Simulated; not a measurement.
# AlBH6Si: a spread of methods and bases, part 2 of 2

Gaussian basis; the settings change from run to run. Earlier steps stand in the parts before.

## 7. B97/6-31++G**

in.yaml reads:

```yaml
crystal:
  periodic: [false, false, false]
  atoms:
    - {symbol: B, position_ang: [-1.144528, 1.030239, -1.599186]}
    - {symbol: Al, position_ang: [0.282409, 0.910839, -0.051042]}
    - {symbol: Si, position_ang: [0.658787, -1.208274, 1.153160]}
    - {symbol: H, position_ang: [-0.882622, 0.770694, -2.741529]}
    - {symbol: H, position_ang: [-2.291789, 1.324636, -1.404770]}
    - {symbol: H, position_ang: [1.172659, 2.165435, 0.370032]}
    - {symbol: H, position_ang: [1.972256, -1.794053, 0.750799]}
    - {symbol: H, position_ang: [-0.382181, -2.238443, 0.874702]}
    - {symbol: H, position_ang: [0.703408, -1.007270, 2.630634]}
basis:
  gaussian: {orbitals: "6-31++G**"}
hamiltonian: {xc: {name: B97}}
output: {forces: true}
```

Started as:

```sh
$ dft run in.yaml --threads 2 --pin off --events-out ev --progress --plain --max-ram 4352MiB
```

The program printed:

```text
Functional definition: B97
  name "B97"
  cite "Becke, J. Chem. Phys. 107, 8554 (1997) doi:10.1063/1.475007"
  parameter cx = 0.1943
  parameter cx0 = 0.8094
  parameter cx1 = 0.5073
  parameter cx2 = 0.7481
  parameter css0 = 0.1737
  parameter css1 = 2.3487
  parameter css2 = -2.4868
  parameter cos0 = 0.9454
  parameter cos1 = 0.7471
  parameter cos2 = -4.5961
  exchange = spin_sum(e_x_unif_s*poly(b97_u_x, cx0, cx1, cx2)) + cx*exact_x
  correlation = spin_sum(e_c_pw_same_spin*poly(b97_u_same, css0, css1, css2))
      + integral(e_c_pw_opposite_spin*poly(b97_u_opposite, cos0, cos1, cos2))
879 factors; integrals over basis functions are off by at most 1.8e-3 eV
mean field evaluation 1: about -15241.8414 eV, gradient 2.4e1 eV
mean field evaluation 2: about -15242.8850 eV, gradient 1.7e1 eV
mean field evaluation 4: about -15243.9831 eV, gradient 7.3e-1 eV
mean field evaluation 8: about -15244.0534 eV, gradient 3.6e-2 eV
mean field -15244.05337098 eV, -560.2086285929 hartree, gradient 5.2e-5 eV, S^2 0.000000; 0 other end points of the search recorded, 0 dependent functions left out
the calculation of the forces begins
reference -15244.05343527 eV, -560.2086309556 hartree; 19, 19 occupied and 82, 82 virtual orbitals, 879 factors
Total energy: -15244.05343527 eV, -560.2086309556 hartree
Atom 0 at    -1.144528     1.030239    -1.599186 Å, force    -0.072845     0.016944    -0.083819 eV/Å
Atom 1 at     0.282409     0.910839    -0.051042 Å, force     0.035111     0.038298     0.024828 eV/Å
Atom 2 at     0.658787    -1.208274     1.153160 Å, force     0.019703    -0.034135     0.031394 eV/Å
Atom 3 at    -0.882622     0.770694    -2.741529 Å, force     0.002959    -0.005933    -0.042110 eV/Å
Atom 4 at    -2.291789     1.324636    -1.404770 Å, force    -0.040909     0.011120     0.001971 eV/Å
Atom 5 at     1.172659     2.165435     0.370032 Å, force     0.041371     0.050015     0.022447 eV/Å
Atom 6 at     1.972256    -1.794053     0.750799 Å, force     0.029928    -0.028853     0.003567 eV/Å
Atom 7 at    -0.382181    -2.238443     0.874702 Å, force    -0.018196    -0.034907     0.002554 eV/Å
Atom 8 at     0.703408    -1.007270     2.630634 Å, force     0.002878    -0.012550     0.039168 eV/Å
Dipole moment:    -0.067118     0.091185    -0.093519 e Å
```

Wall time 3 s (2 threads of AMD EPYC 9B14, shared host).

Largest force 0.112 eV/Å, dipole 0.71 D.

## 8. B2PLYP/STO-3G

This run has charge -1, multiplicity 2, finite nuclei.

in.yaml: that of step 7 with these lines changed.

```diff
@@ -13,4 +13,5 @@
 basis:
-  gaussian: {orbitals: "6-31++G**"}
-hamiltonian: {xc: {name: B97}}
-output: {forces: true}
+  gaussian: {orbitals: STO-3G, nuclear_model: gaussian}
+total_charge: -1
+magnetization: {spin_polarized: true, initial_magnetization: 1}
+hamiltonian: {xc: {name: B2PLYP}}
```

Launched as before.

The program printed:

```text
Functional definition: B2PLYP
  name "B2PLYP"
  cite "Grimme, J. Chem. Phys. 124, 034108 (2006) doi:10.1063/1.2148954"
  cite "Becke, Phys. Rev. A 38, 3098 (1988) doi:10.1103/PhysRevA.38.3098"
  cite "Lee, Yang & Parr, Phys. Rev. B 37, 785 (1988) doi:10.1103/PhysRevB.37.785"
  parameter a = 0.53
  parameter c = 0.27
  exchange = (1 - a)*b88_x + a*exact_x
  correlation = (1 - c)*lyp_c + c*(mp2_os + mp2_ss)
332 factors; integrals over basis functions are off by at most 5.2e-5 eV
mean field evaluation 1: about -15050.3052 eV, gradient 1.6e1 eV
mean field evaluation 2: about -15050.2934 eV, gradient 1.6e1 eV
mean field evaluation 4: about -15052.7108 eV, gradient 9.4e-1 eV
mean field evaluation 8: about -15052.7235 eV, gradient 2.3e-2 eV
mean field evaluation 16: about -15052.7235 eV, gradient 9.4e-6 eV
mean field -15052.72353495 eV, -553.1773868069 hartree, gradient 2.6e-6 eV, S^2 0.758759; 0 other end points of the search recorded, 0 dependent functions left out
11 core orbitals not correlated: weight in the atoms' cores, before any rotation towards them, 0.999 or more for the frozen orbitals, at most 0.000 for the correlated occupied ones
reference -15052.72366094 eV, -553.1773914369 hartree; 9, 8 occupied and 9, 10 virtual orbitals, 332 factors
second order -3.44395124 eV of doubles, -0.00000000 eV of singles
Total energy: -15053.65352777 eV, -553.2115634128 hartree
```

Run time: 0.6 s. Hardware: 2 threads of AMD EPYC 9B14, shared host.

⟨S²⟩ 0.759.

## 9. B97M-V/cc-pVDZ

Set apart from the defaults: density fitting with cc-pVTZ-jkfit, high accuracy.

in.yaml: that of step 8 with these lines changed.

```diff
@@ -13,5 +13,5 @@
 basis:
-  gaussian: {orbitals: STO-3G, nuclear_model: gaussian}
-total_charge: -1
-magnetization: {spin_polarized: true, initial_magnetization: 1}
-hamiltonian: {xc: {name: B2PLYP}}
+  gaussian: {orbitals: cc-pVDZ, fitting: {mean_field: cc-pVTZ-jkfit}}
+hamiltonian: {xc: {name: B97M-V}}
+accuracy: high
+output: {forces: true}
```

Launched as before.

The program printed:

```text
Functional definition: B97M-V
  name "B97M-V"
  cite "Mardirossian & Head-Gordon, J. Chem. Phys. 142, 074111 (2015) doi:10.1063/1.4907719"
  cite "Becke, J. Chem. Phys. 107, 8554 (1997) doi:10.1063/1.475007"
  cite "Vydrov & Van Voorhis, J. Chem. Phys. 133, 244103 (2010) doi:10.1063/1.3521275"
  # Of w^i u^j: cxij and so on, Table III.
  parameter cx00 = 1.000
  parameter cx01 = 1.308
  parameter cx02 = 1.901
  parameter cx10 = 0.416
  parameter cx11 = 3.070
  parameter css00 = 1.000
  parameter css02 = -1.855
  parameter css10 = -5.668
  parameter css32 = -20.497
  parameter css42 = -20.364
  parameter cos00 = 1.000
  parameter cos01 = 1.573
  parameter cos03 = -6.298
  parameter cos10 = 2.535
  parameter cos32 = -6.427
  parameter b = 6.0
  parameter c = 0.01
  gx(w, u) = cx00 + cx01*u + cx02*u^2 + (cx10 + cx11*u)*w
  gss(w, u) = css00 + css02*u^2 + css10*w + (css32*w^3 + css42*w^4)*u^2
  gos(w, u) = cos00 + cos01*u + cos03*u^3 + cos10*w + cos32*w^3*u^2
  exchange = spin_sum(e_x_unif_s*gx(b97_w, b97_u_x))
  correlation = spin_sum(e_c_pw_mod_same_spin*gss(b97_w, b97_u_same))
      + integral(e_c_pw_mod_opposite_spin*gos(b97_w_opposite, b97_u_opposite)) + vv10(b, c)
501 factors; integrals over basis functions are off by at most 4.4e-2 eV
mean field evaluation 1: about -15241.5736 eV, gradient 1.9e1 eV
mean field evaluation 2: about -15242.1759 eV, gradient 1.5e1 eV
mean field evaluation 4: about -15243.2180 eV, gradient 9.0e-1 eV
mean field evaluation 8: about -15243.2282 eV, gradient 9.4e-3 eV
mean field evaluation 16: about -15243.2282 eV, gradient 1.4e-6 eV
mean field -15243.22816905 eV, -560.1783029815 hartree, gradient 9.9e-8 eV, S^2 0.000000; 0 other end points of the search recorded, 0 dependent functions left out
the calculation of the forces begins
reference -15243.22817589 eV, -560.1783032327 hartree; 19, 19 occupied and 61, 61 virtual orbitals, 501 factors
Total energy: -15243.22817589 eV, -560.1783032327 hartree
Atom 0 at    -1.144528     1.030239    -1.599186 Å, force     0.236880    -0.006175     0.252202 eV/Å
Atom 1 at     0.282409     0.910839    -0.051042 Å, force    -0.126142    -0.077518    -0.108815 eV/Å
Atom 2 at     0.658787    -1.208274     1.153160 Å, force    -0.064028     0.215949    -0.118327 eV/Å
Atom 3 at    -0.882622     0.770694    -2.741529 Å, force     0.038230    -0.048755    -0.216267 eV/Å
Atom 4 at    -2.291789     1.324636    -1.404770 Å, force    -0.216921     0.051317     0.028226 eV/Å
Atom 5 at     1.172659     2.165435     0.370032 Å, force     0.064971     0.067625     0.040432 eV/Å
Atom 6 at     1.972256    -1.794053     0.750799 Å, force     0.180568    -0.082685    -0.047943 eV/Å
Atom 7 at    -0.382181    -2.238443     0.874702 Å, force    -0.125784    -0.137959    -0.031151 eV/Å
Atom 8 at     0.703408    -1.007270     2.630634 Å, force     0.012228     0.018202     0.201643 eV/Å
Dipole moment:    -0.076034     0.070440    -0.094046 e Å
```

It took 17 s on 2 threads of AMD EPYC 9B14, shared host.

Largest force 0.346 eV/Å, dipole 0.67 D.

## 10. wB97X-V/6-31G*

This run has a point charge of 2.00 e beside it, high accuracy.

in.yaml: that of step 9 with these lines changed.

```diff
@@ -13,5 +13,4 @@
 basis:
-  gaussian: {orbitals: cc-pVDZ, fitting: {mean_field: cc-pVTZ-jkfit}}
-hamiltonian: {xc: {name: B97M-V}}
+  gaussian: {orbitals: "6-31G*", point_charges: [{charge: 2.00, position_ang: [6.059, -0.062, -0.593]}]}
+hamiltonian: {xc: {name: wB97X-V}}
 accuracy: high
-output: {forces: true}
```

Same command.

The program printed:

```text
Functional definition: wB97X-V
  name "wB97X-V"
  cite "Mardirossian & Head-Gordon, Phys. Chem. Chem. Phys. 16, 9904 (2014) doi:10.1039/C3CP54374A"
  cite "Becke, J. Chem. Phys. 107, 8554 (1997) doi:10.1063/1.475007"
  cite "Vydrov & Van Voorhis, J. Chem. Phys. 133, 244103 (2010) doi:10.1063/1.3521275"
  parameter omega = 0.3/bohr
  parameter cx = 0.167
  parameter cx1 = 0.603
  parameter cx2 = 1.194
  parameter css0 = 0.556
  parameter css1 = -0.257
  parameter cos0 = 1.219
  parameter cos1 = -1.850
  parameter b = 6.0
  parameter c = 0.01
  exchange = spin_sum(e_x_unif_sr(omega)*poly(b97_u_x, 1 - cx, cx1, cx2)) + cx*exact_x_sr(omega) + exact_x_lr(omega)
  correlation = spin_sum(e_c_pw_same_spin*poly(b97_u_same, css0, css1))
      + integral(e_c_pw_opposite_spin*poly(b97_u_opposite, cos0, cos1)) + vv10(b, c)
1441 factors; integrals over basis functions are off by at most 3.8e-9 eV
390 factors; integrals over basis functions are off by at most 2.4e-9 eV
mean field evaluation 1: about -15242.8337 eV, gradient 9.7e0 eV
mean field evaluation 2: about -15243.3285 eV, gradient 2.4e0 eV
mean field evaluation 4: about -15243.3661 eV, gradient 6.8e-1 eV
mean field evaluation 8: about -15243.4717 eV, gradient 3.0e-2 eV
mean field evaluation 16: about -15243.4717 eV, gradient 2.1e-5 eV
mean field -15243.47166534 eV, -560.1872513052 hartree, gradient 1.5e-8 eV, S^2 0.000000; 0 other end points of the search recorded, 0 dependent functions left out
reference -15243.47166512 eV, -560.1872512970 hartree; 19, 19 occupied and 46, 46 virtual orbitals, 1441 factors
Total energy: -15243.47166512 eV, -560.1872512970 hartree
```

Wall time 16 s (2 threads of AMD EPYC 9B14, shared host).

## 11. All runs side by side

| level | charge | multiplicity | geometry | functions | energy (eV) | time |
| --- | --- | --- | --- | --- | --- | --- |
| RPA/aug-cc-pVTZ | 0 | 3 | shaken | 284 | -15220.748 | 15 s |
| wB97X-V/6-31++G** | 1 | 2 | relaxed | 101 | -15234.269 | 8 s |
| r2SCANh/aug-cc-pVTZ | 0 | 1 | relaxed | 284 | -15245.314 | 8 s |
| RPBE/def2-mTZVP | 0 | 1 | relaxed, point charge | 81 | -15245.898 | 0.8 s |
| PBE0/def2-SVPD | 0 | 1 | relaxed | 116 | -15259.738 | 4.3 s |
| B97/6-31++G** | 0 | 1 | relaxed | 101 | -15244.053 | 3 s |
| B2PLYP/STO-3G | -1 | 2 | relaxed | 29 | -15053.654 | 0.6 s |
| B97M-V/cc-pVDZ | 0 | 1 | relaxed | 80 | -15243.228 | 17 s |
| wB97X-V/6-31G* | 0 | 1 | relaxed, point charge | 65 | -15243.472 | 16 s |

## 12. Results

This closing draws on all 2 parts.

| quantity | value |
| --- | --- |
| runs | 9 |
| quickest | B2PLYP/STO-3G, 0.6 s |
| slowest | B97M-V/cc-pVDZ, 17 s |
| spread of total energies, same state and geometry | 16.5 eV |
| dipole, same state and geometry | 0.56 to 0.71 D |

What this shows: B97M-V/cc-pVDZ took 28 times as long as B2PLYP/STO-3G. The jobs differ in tasks and options as well as level. Some of these runs are scalar-relativistic and others not, which shifts the totals of all-electron atoms past neon by eV; core potentials, where a basis has them, take the core out of the total altogether. At the PBE0-D4/def2-TZVP geometry and in the same state, runs without warnings or point charges leave forces up to 0.35 eV/Å (B97M-V/cc-pVDZ). At that geometry and state the dipole changes by 26 % between the lowest and highest value.
